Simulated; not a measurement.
In r²SCAN+D4 (plane waves, PAW), Ag in the fcc (Cu type) structure (Fm-3m) relaxes to a = 4.084 Å. Ag has 12 nearest neighbours from 2.89 Å (cuboctahedral).

Electronic character: metallic (no gap).

The bulk modulus is 108 GPa. The relaxed-ion elastic constants in GPa are C11 = 130, C12 = 99.1, C44 = 45.7. The elastic constants imply a Debye temperature near 219 K.

Measured, for comparison: a (Å) 4.062 [static lattice; 0 K; as given in Daniel Mejia-Rodriguez, S. B. Trickey, Physical review. B. (2018), arXiv:1807.09216] against 4.084; B₀ (GPa) 110 [static lattice; 0 K; as given in H. Levämäki, M. P. J. Punkkinen, K. Kokko et al., Physical Review B (2014), arXiv:1402.3671] against 108; C11 (GPa) 131 [0 K or low temperature; 0 K; as given in Changle Li, Song Lu, Levente Vitos, Scripta Materialia (2021), arXiv:2102.01972] against 130. The calculation is for a static lattice.

The cell was relaxed with r²SCAN+D4 under the symmetry of its start. No spin polarisation was allowed. The pairwise dispersion correction was not fitted to metals. As this level gives no gap, shear constants depend on the k-mesh and smearing (Fermi–Dirac, 0.1 eV here). Spin–orbit coupling is left out wherever it is not named.

Potentials: the later of the program's two PAW sets.
